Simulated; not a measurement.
SnSe₂ (CdI2 type): measured values beside static-lattice DFT from the program (plane waves, PAW), each functional on its own relaxed cell.

Basis and source of the measured values:
- c: temperature not stated; as given in Joseph M. Gonzalez, Ivan I. Oleynik, Physical review. B. (2016), arXiv:1609.04381
- gap: indirect; temperature not stated; as given in Joseph M. Gonzalez, Ivan I. Oleynik, Physical review. B. (2016), arXiv:1609.04381
- ΔH_f: room temperature; 298 K; as given in Yubo Zhang, Daniil A. Kitchaev, Julia Yang et al., npj Computational Materials (2018), doi:10.1038/s41524-018-0065-z

```tsv
quantity	measured	PBE	PBE+D3(BJ)	r²SCAN	r²SCAN+D4
c (Å)	6.140	7.013	6.008	6.527	[?]
gap (eV)	0.98	0.69	0.34	0.99	[?]
ΔH_f (eV/atom)	-0.43	-0.34	-0.35	-0.43	[?]
```

**Question.** What belongs in the gaps?

**Answer.** 
- c (Å), r²SCAN+D4: 6.285
- gap (eV), r²SCAN+D4: 0.96
- ΔH_f (eV/atom), r²SCAN+D4: -0.44

Where the basis is not the static lattice, differences also hold thermal and zero-point effects, which the calculations leave out.

Relaxed far from the usual cell of the phase: SnSe2, CdI2 type with PBE. Weakly bound layers, chains or molecules computed without a dispersion correction, so cells and soft constants are ill determined: SnSe2, CdI2 type with PBE; SnSe2, CdI2 type with r²SCAN. All cells were relaxed under the symmetry of their starts (and spin orders); stability against distortions was not tested throughout. Scalar-relativistic: spin–orbit coupling is off unless named, which matters more the heavier the elements.

Potentials: the later of the program's two PAW sets.

The program is a plane-wave DFT code.

Formation energies count from the lowest solids of the elements computed at the same level, not from gases.
